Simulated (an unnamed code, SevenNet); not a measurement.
# Rock-salt AgBr: properties by level of theory

Reference values: lattice constant a 5.772 Å (measured, temperature not stated, not corrected to a static lattice; as tabulated in Jana et al. (2018), arXiv:1803.03840); bulk modulus 43.8 GPa (measured, 195 K, no zero-point or thermal correction; as tabulated in Jochym and Parlinski (2001), arXiv:1301.6254).

```
level (code)                   lattice constant a (Å)  bulk modulus B0 (GPa)
-----------------------------  ----------------------  ---------------------
SevenNet-l3i5                                     ___                    ___
PBE-D3(BJ) (unnamed code)                             5.731                    ___
B3LYP (VWN-RPA form) (unnamed code)                     ___                   33.4
HSE06 (unnamed code)                                    ___                    ___
```

Question: Complete the blanks.

Answer: 
- SevenNet-l3i5, lattice constant a (Å): 5.853
- SevenNet-l3i5, bulk modulus B0 (GPa): 41.1
- PBE-D3(BJ) (unnamed code), bulk modulus B0 (GPa): 47.2
- B3LYP (VWN-RPA form) (unnamed code), lattice constant a (Å): 5.962
- HSE06 (unnamed code), lattice constant a (Å): 5.830
- HSE06 (unnamed code), bulk modulus B0 (GPa): 38.6

Differences from the reference values (errors of the level alone only where the reference is corrected to a static lattice):

| level | lattice constant a (%) | bulk modulus (%) |
|---|---|---|
| SevenNet-l3i5 | +1.40 | -6.2 |
| PBE-D3(BJ) | -0.71 | +7.8 |
| B3LYP (VWN-RPA form) | +3.29 | -24 |
| HSE06 | +1.00 | -11.9 |

Nearest: lattice constant a, not ranked (reference at room or unstated temperature); bulk modulus, not ranked (reference at 195 K, not corrected to a static lattice).

Machine-learned potentials (SevenNet-l3i5) are trained on DFT data: a solid inside that data is no test of them.

Caveats: B3LYP (VWN-RPA form) gives a cell volume over a tenth larger than the measured one, in the same rock-salt structure. The unnamed code's density-functional and Hartree–Fock values are scalar-relativistic unless marked +SOC, with PAW data made under PBE.

Differences are worked out from the printed values.

The computed numbers hold no vibrational or temperature effects.
